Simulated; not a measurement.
Here is the system:

SnS:
```cif
data_S4Sn4
_chemical_formula_sum 'Sn4 S4'
_space_group_name_H-M_alt 'P 1'
_space_group_IT_number 1
_cell_length_a 8.01205
_cell_length_b 3.96684
_cell_length_c 5.85270
_cell_angle_alpha 90.000
_cell_angle_beta 90.000
_cell_angle_gamma 90.000
loop_
_space_group_symop_operation_xyz
  'x, y, z'
loop_
_atom_site_label
_atom_site_type_symbol
_atom_site_fract_x
_atom_site_fract_y
_atom_site_fract_z
_atom_site_occupancy
Sn1 Sn 0.60911 0.25000 0.68863 1
Sn2 Sn 0.10911 0.25000 0.81137 1
Sn3 Sn 0.39089 0.75000 0.31137 1
Sn4 Sn 0.89089 0.75000 0.18863 1
S1 S 0.66751 0.25000 0.13181 1
S2 S 0.16751 0.25000 0.36819 1
S3 S 0.33249 0.75000 0.86819 1
S4 S 0.83249 0.75000 0.63181 1
```

This is the PBEsol-relaxed structure.

Question: All from the unnamed program at the PBEsol level (PAW), unless another level is named. Give the electronic character.

Answer: no gap, with almost no states at the Fermi level (zero-gap or semimetallic).

Question: Next, the HSE06 gap on the PBEsol cell?

Answer: 0.52 eV (a hybrid on a coarse mesh can open a false gap in a semimetal).

Question: Next, the formation energy from the elements (no fitted shifts)?

Answer: -46 kJ/mol-atom.

Question: Give the gap with spin–orbit coupling.

Answer: none (metallic).

Space group Pnma. Symmetry was held in the PBEsol relaxation; of distortions, only those at the zone centre were tested. The volume moved by 38 % from the start of the relaxation. The measured gap is 1.08 eV (compiled measured gap; kind and temperature not stated; temperature not stated; as given in Manish Kothakonda, Aaron D. Kaplan, Eric B. Isaacs et al., ACS Materials Au (2022), arXiv:2208.02841), which this level misses. The references are the lowest solids computed at this level, not always the standard phases. Scalar-relativistic: spin–orbit coupling is off unless named, which matters more the heavier the elements.

Potentials: the later of the program's two PAW sets.
